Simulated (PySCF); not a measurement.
# One shape, several levels: HOCN (cyanic acid)

Aim: a comparison of 6 runs (HF/STO-3G, HF/3-21G, B3LYP/cc-pVTZ, M06-2X/cc-pVTZ, M06-L/cc-pVTZ, SVWN5/cc-pVTZ) of HOCN (cyanic acid). 

Program for the calculation: PySCF 2.14.0.

2 further runs of the same task are left out: 2 set aside as unsound or not needed.

## 1. The molecule

HOCN: 4 atoms, total charge 0, spin state singlet. As SMILES, `N#CO`. Geometry: relaxed at PBE0-D4/def2-TZVP.

Bond lengths: N1–C2 1.153 Å, C2–O3 1.290 Å, O3–H4 0.966 Å. Angles: N1–C2–O3 176.9°, C2–O3–H4 110.5°.

## 2. A single-point energy at HF/STO-3G (run 1)

run.py reads:

```python
# N#CO
from pyscf import gto

molecule = gto.M(
    atom='''
N     -2.537940    -0.308517     1.671330
C     -0.816173     0.137137     0.413604
O      1.054977     0.753717    -1.022587
H      2.299116    -0.582338    -1.062347
''',
    max_memory=1860,
    basis='sto-3g',
    verbose=3,
    unit='bohr',
)

hf = molecule.RHF()
hf.conv_tol = 1e-10
hf.kernel()
if not hf.converged:
    hf = hf.newton().run(hf.mo_coeff, hf.mo_occ)

e_tot = hf.e_tot
print('E = %.10f Eh' % e_tot)
```

Command:

```console
$ OMP_NUM_THREADS=1 python run.py
```

Standard output:

```text
converged SCF energy = -165.506411758644
E = -165.5064117586 Eh
```

Wall time 0.83 s (1 thread of Arm Neoverse V1, shared host); peak memory 0.12 GiB.

## 3. The energy at HF/3-21G (run 2)

calc.py reads:

```python
from pyscf import gto

mol = gto.Mole()
mol.atom = '''
N       -1.343020      -0.163260       0.884430
C       -0.431900       0.072570       0.218870
O        0.558270       0.398850      -0.541130
H        1.216640      -0.308160      -0.562170
'''
mol.spin = 0
mol.verbose = 4
mol.max_memory = 1860
mol.basis = '3-21g'
mol.build()

hf = mol.RHF()
hf.conv_tol = 1e-10
hf.kernel()
if not hf.converged:
    hf = hf.newton().run(hf.mo_coeff, hf.mo_occ)

etot = hf.e_tot
print('E(%s) = %.9f' % ('HF', etot))
```

Command:

```console
$ OMP_NUM_THREADS=1 python calc.py
```

Standard output:

```text
PySCF version 2.14.0

[INPUT] num. atoms = 4
[INPUT] num. electrons = 22
[INPUT] charge = 0
[INPUT] spin (= nelec alpha-beta = 2S) = 0
[INPUT] symmetry False subgroup None
[INPUT] Mole.unit = angstrom
[INPUT] Symbol           X                Y                Z      unit          X                Y                Z       unit  Magmom
[INPUT]  1 N     -1.343020000000  -0.163260000000   0.884430000000 AA   -2.537939979813  -0.308516687096   1.671330476349 Bohr   0.0
[INPUT]  2 C     -0.431900000000   0.072570000000   0.218870000000 AA   -0.816172713200   0.137137424860   0.413604356884 Bohr   0.0
[INPUT]  3 O      0.558270000000   0.398850000000  -0.541130000000 AA    1.054977403561   0.753717264783  -1.022587497786 Bohr   0.0
[INPUT]  4 H      1.216640000000  -0.308160000000  -0.562170000000 AA    2.299116392191  -0.582338002546  -1.062347335447 Bohr   0.0

nuclear repulsion = 58.4476714045929
number of shells = 17
number of NR pGTOs = 48
number of NR cGTOs = 29
basis = 3-21g
ecp = {}

******** <class 'pyscf.scf.hf.RHF'> ********
method = RHF
initial guess = minao
damping factor = 0
level_shift factor = 0
DIIS = <class 'pyscf.scf.diis.CDIIS'>
diis_start_cycle = 1
diis_space = 8
diis_damp = 0
SCF conv_tol = 1e-10
SCF conv_tol_grad = None
SCF max_cycles = 50
direct_scf = True
direct_scf_tol = 1e-13
Set gradient conv threshold to 1e-05
Initial guess from minao.
init E= -167.23745457438
  HOMO = -0.337367030512363  LUMO = 0.132836443078507  gap/eV = 12.79489
cycle= 1 E= -166.675115406536  delta_E= 0.562  |g|=  0.6  |ddm|= 2.19
  HOMO = -0.438269171088665  LUMO = 0.137587834950227  gap/eV = 15.66987
cycle= 2 E= -166.72025077303  delta_E= -0.0451  |g|= 0.528  |ddm|= 0.763
  HOMO = -0.451927818914183  LUMO = 0.178762750161991  gap/eV = 17.16196
cycle= 3 E= -166.776161341538  delta_E= -0.0559  |g|= 0.0593  |ddm|= 0.37
  HOMO = -0.446743330632741  LUMO = 0.186293645220481  gap/eV = 17.22581
cycle= 4 E= -166.7776642907  delta_E= -0.0015  |g|= 0.032  |ddm|= 0.0891
  HOMO = -0.448408241104029  LUMO = 0.190761645301678  gap/eV = 17.39270
cycle= 5 E= -166.778015306915  delta_E= -0.000351  |g|= 0.00956  |ddm|= 0.0454
  HOMO = -0.449720828213168  LUMO = 0.189883111961124  gap/eV = 17.40451
cycle= 6 E= -166.778066611471  delta_E= -5.13e-05  |g|= 0.00241  |ddm|= 0.0243
  HOMO = -0.44930101792989  LUMO = 0.189945446042787  gap/eV = 17.39478
cycle= 7 E= -166.778070548649  delta_E= -3.94e-06  |g|= 0.000831  |ddm|= 0.00614
  HOMO = -0.449449696936301  LUMO = 0.189984395010188  gap/eV = 17.39989
cycle= 8 E= -166.778071410956  delta_E= -8.62e-07  |g|= 0.000389  |ddm|= 0.00189
  HOMO = -0.449470285849187  LUMO = 0.189985911322432  gap/eV = 17.40049
cycle= 9 E= -166.778071676375  delta_E= -2.65e-07  |g|= 8.06e-05  |ddm|= 0.00143
  HOMO = -0.4494848622995  LUMO = 0.189983957069813  gap/eV = 17.40083
cycle= 10 E= -166.778071685986  delta_E= -9.61e-09  |g|= 1.6e-05  |ddm|= 0.000301
  HOMO = -0.449486552133231  LUMO = 0.189986119936083  gap/eV = 17.40094
cycle= 11 E= -166.778071686193  delta_E= -2.07e-10  |g|= 3.04e-06  |ddm|= 4.47e-05
  HOMO = -0.449486436196341  LUMO = 0.18998606078805  gap/eV = 17.40093
cycle= 12 E= -166.7780716862  delta_E= -7.22e-12  |g|= 6.61e-07  |ddm|= 8.73e-06
  HOMO = -0.44948638211984  LUMO = 0.18998598462675  gap/eV = 17.40093
Extra cycle  E= -166.778071686201  delta_E= -5.4e-13  |g|= 3.55e-07  |ddm|= 1.21e-06
converged SCF energy = -166.778071686201
E(HF) = -166.778071686
```

It took 0.85 s on 1 thread of Arm Neoverse V1, shared host; peak memory 0.12 GiB.

Runs 3 to 5 aren't shown in full; the table further down has their settings and results.

## 4. A single-point energy at SVWN5/cc-pVTZ (run 6)

input.xyz reads:

```xyz
4
CHNO
N     -1.343020    -0.163260     0.884430
C     -0.431900     0.072570     0.218870
O      0.558270     0.398850    -0.541130
H      1.216640    -0.308160    -0.562170
```

run.py reads:

```python
from pyscf import gto, dft

mol = gto.M(
    atom='input.xyz',
    max_memory=1860,
    basis='cc-pvtz',
    verbose=4,
    spin=0,
)

mf = dft.RKS(mol, xc='svwn')
mf.grids.level = 5
mf.conv_tol = 1e-10
mf.kernel()
if not mf.converged:
    mf = mf.newton().run(mf.mo_coeff, mf.mo_occ)

energy = mf.e_tot
print('E = %.10f Eh' % energy)
```

Command:

```console
$ OMP_NUM_THREADS=1 python run.py
```

Standard output:

```text
PySCF version 2.14.0

[INPUT] num. atoms = 4
[INPUT] num. electrons = 22
[INPUT] charge = 0
[INPUT] spin (= nelec alpha-beta = 2S) = 0
[INPUT] symmetry False subgroup None
[INPUT] Mole.unit = angstrom
[INPUT] Symbol           X                Y                Z      unit          X                Y                Z       unit  Magmom
[INPUT]  1 N     -1.343020000000  -0.163260000000   0.884430000000 AA   -2.537939979813  -0.308516687096   1.671330476349 Bohr   0.0
[INPUT]  2 C     -0.431900000000   0.072570000000   0.218870000000 AA   -0.816172713200   0.137137424860   0.413604356884 Bohr   0.0
[INPUT]  3 O      0.558270000000   0.398850000000  -0.541130000000 AA    1.054977403561   0.753717264783  -1.022587497786 Bohr   0.0
[INPUT]  4 H      1.216640000000  -0.308160000000  -0.562170000000 AA    2.299116392191  -0.582338002546  -1.062347335447 Bohr   0.0

nuclear repulsion = 58.4476714045929
number of shells = 33
number of NR pGTOs = 142
number of NR cGTOs = 104
basis = cc-pvtz
ecp = {}

******** <class 'pyscf.dft.rks.RKS'> ********
method = RKS
initial guess = minao
damping factor = 0
level_shift factor = 0
DIIS = <class 'pyscf.scf.diis.CDIIS'>
diis_start_cycle = 1
diis_space = 8
diis_damp = 0
SCF conv_tol = 1e-10
SCF conv_tol_grad = None
SCF max_cycles = 50
direct_scf = True
direct_scf_tol = 1e-13
XC library pyscf.dft.libxc version 7.0.0
    S. Lehtola, C. Steigemann, M. J.T. Oliveira, and M. A.L. Marques.,  SoftwareX 7, 1–5 (2018)
XC functionals = svwn
    P. A. M. Dirac.,  Math. Proc. Cambridge Philos. Soc. 26, 376 (1930)
    F. Bloch.,  Z. Phys. 57, 545 (1929)
    S. H. Vosko, L. Wilk, and M. Nusair.,  Can. J. Phys. 58, 1200 (1980)
radial grids:
    Treutler-Ahlrichs [JCP 102, 346 (1995); DOI:10.1063/1.469408] (M4) radial grids

becke partition: Becke, JCP 88, 2547 (1988); DOI:10.1063/1.454033
pruning grids: <function nwchem_prune>
grids dens level: 5
symmetrized grids: False
atomic radii adjust function: <function treutler_atomic_radii_adjust>
small_rho_cutoff = 0
Set gradient conv threshold to 1e-05
[... 1 set-up line as earlier in the session ...]
tot grids = 151616
init E= -167.784961259908
  HOMO = -0.347078178030644  LUMO = -0.0354296878278637  gap/eV = 8.48039
cycle= 1 E= -167.291740156872  delta_E= 0.493  |g|= 0.692  |ddm|= 1.72
  HOMO = -0.193732384145738  LUMO = -0.0490696401740767  gap/eV = 3.93647
cycle= 2 E= -166.860340323568  delta_E= 0.431  |g|= 1.56  |ddm|= 1.23
  HOMO = -0.268546267324584  LUMO = -0.0346797369854972  gap/eV = 6.36383
cycle= 3 E= -167.343581317042  delta_E= -0.483  |g|= 0.464  |ddm|= 0.991
  HOMO = -0.278531335494865  LUMO = -0.0486834733983237  gap/eV = 6.25448
cycle= 4 E= -167.384619097587  delta_E= -0.041  |g|= 0.094  |ddm|= 0.245
  HOMO = -0.286243931369381  LUMO = -0.0470342936306771  gap/eV = 6.50923
cycle= 5 E= -167.386103597022  delta_E= -0.00148  |g|= 0.0306  |ddm|= 0.0634
  HOMO = -0.282293191546747  LUMO = -0.0466794869349698  gap/eV = 6.41138
cycle= 6 E= -167.386307064609  delta_E= -0.000203  |g|= 0.0032  |ddm|= 0.0199
  HOMO = -0.282471806239059  LUMO = -0.0468036565822505  gap/eV = 6.41286
cycle= 7 E= -167.386308821712  delta_E= -1.76e-06  |g|= 0.000721  |ddm|= 0.00154
  HOMO = -0.282448277440354  LUMO = -0.0468318305481024  gap/eV = 6.41145
cycle= 8 E= -167.386308941514  delta_E= -1.2e-07  |g|= 9.39e-05  |ddm|= 0.000489
  HOMO = -0.282443859102537  LUMO = -0.0468259445488393  gap/eV = 6.41149
cycle= 9 E= -167.386308943498  delta_E= -1.98e-09  |g|= 1.91e-05  |ddm|= 6.71e-05
  HOMO = -0.282444216232571  LUMO = -0.0468259635878727  gap/eV = 6.41150
cycle= 10 E= -167.386308943585  delta_E= -8.72e-11  |g|= 3.32e-06  |ddm|= 1.41e-05
  HOMO = -0.282443737672949  LUMO = -0.0468260909545002  gap/eV = 6.41148
Extra cycle  E= -167.386308943571  delta_E= 1.42e-11  |g|= 8.87e-06  |ddm|= 6.6e-06
converged SCF energy = -167.386308943571
E = -167.3863089436 Eh
```

Wall time 8.4 s (1 thread of Arm Neoverse V1, shared host); peak memory 0.35 GiB.

## 5. The series

| run | level | integration grid | energy (Eh) | dipole moment (D) | HOMO energy (eV) | LUMO energy (eV) | wall time |
| --- | --- | --- | --- | --- | --- | --- | --- |
| 1 | HF/STO-3G | – | -165.506412 | 3.16 | -10.09 | 9.77 | 0.83 s |
| 2 | HF/3-21G | – | -166.778072 | 3.89 | -12.23 | 5.17 | 0.85 s |
| 3 | B3LYP/cc-pVTZ | 5 | -168.706052 | 3.97 | -8.69 | -0.66 | 13 s |
| 4 | M06-2X/cc-pVTZ | 5 | -168.644908 | 3.96 | -10.45 | 0.39 | 29 s |
| 5 | M06-L/cc-pVTZ | 5 | -168.679636 | 4.01 | -7.70 | -0.46 | 27 s |
| 6 | SVWN5/cc-pVTZ | 5 | -167.386309 | 4.03 | -7.69 | -1.27 | 8.4 s |

## 6. Results

| quantity | value |
| --- | --- |
| run 6: total energy | -167.38631 Eh |
| run 6: dipole moment | 4.03 D |
| run 6: HOMO energy | -7.69 eV |
| run 6: LUMO energy | -1.27 eV |
| run 6: HOMO–LUMO gap | 6.41 eV |

**Reading.** The dipole moment (its size) runs from 3.16 D (HF/STO-3G) to 4.03 D (SVWN5/cc-pVTZ). The two ends differ in method and basis. The HOMO–LUMO gap runs from 6.41 eV (SVWN5/cc-pVTZ) to 19.86 eV (HF/STO-3G). Totals of different functionals can't be ranked against each other. In run 1 the basis is minimal, so the values are rough. All runs together took 79 s, the longest 29 s.
